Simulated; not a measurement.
# Computed properties of Cr

Cr (bcc (W type), Im-3m), a = 2.8142 Å, b = 2.8142 Å, c = 2.8142 Å, α = 90.00°, β = 90.00°, γ = 90.00°; the cell used has 1 atom.

Space group Im-3m (No. 229), bcc (W type); conventional cell a = b = c = 2.814 Å, α = β = γ = 90.00°.

Method: plane-wave PAW PBEsol. Geometry: relaxed at this level of theory. Other levels are named where they apply.

**Cell and energy**

| Item | Result |
|---|---|
| Volume per atom | 11.14 Å³ |
| Density | 7.75 g/cm³ |

**Electronic structure**

| Item | Result |
|---|---|
| Electronic character | metallic (no gap) |
| Density of states at the Fermi level | 0.65 states/eV per atom (mean over ±0.08 eV) |

**Magnetism**

| Quantity | Result |
|---|---|
| Magnetic order | non-magnetic (starting moments vanished) |

**Mechanics**

| Quantity | Value |
|---|---|
| Bulk modulus (Birch–Murnaghan fit) | 282 GPa |
| Pressure derivative B′ | 4.2 |
| Elastic constants (relaxed ions, GPa) | C11 = 534, C12 = 156, C44 = 105 |
| Mechanical stability | stable (all eigenvalues of C positive) |
| Hill bulk and shear moduli | 282 and 133 GPa |
| Young's modulus | 346 GPa |
| Poisson's ratio | 0.30 |
| Debye temperature from the elastic constants | 617 K |

Measured values beside these (the calculation is for a static lattice, so differences also hold thermal and zero-point effects unless the basis says static lattice):

| quantity | measured | PBEsol | basis and source |
|---|---|---|---|
| a (Å) | 2.877 | 2.814 | static lattice; 0 K; corrected for temperature and zero-point phonon effects; as given in H. Levämäki, M. P. J. Punkkinen, K. Kokko et al., Physical Review B (2014), arXiv:1402.3671 |
| B₀ (GPa) | 194 | 282 | static lattice; 0 K; corrected for temperature and zero-point phonon effects; sources disagree; as given in H. Levämäki, M. P. J. Punkkinen, K. Kokko et al., Physical Review B (2014), arXiv:1402.3671 |
| C11 (GPa) | 394 | 534 | 0 K or low temperature; 4 K; as given in Baptiste Bienvenu, Chu Chun Fu, Emmanuel Clouet, Acta Materialia (2020), arXiv:2105.09651 |
| C12 (GPa) | 88.0 | 156 | 0 K or low temperature; 4 K; as given in Baptiste Bienvenu, Chu Chun Fu, Emmanuel Clouet, Acta Materialia (2020), arXiv:2105.09651 |
| C44 (GPa) | 104 | 105 | 0 K or low temperature; 4 K; as given in Baptiste Bienvenu, Chu Chun Fu, Emmanuel Clouet, Acta Materialia (2020), arXiv:2105.09651 |

The cell was relaxed with PBEsol under the symmetry of its start. The workflow began spin-polarised and lost its moments. Textbook magnetic order: a spin-density-wave antiferromagnet. As this level gives no gap, shear constants depend on the k-mesh and smearing (Fermi–Dirac, 0.1 eV here).

Potentials: the later of the program's two PAW sets.
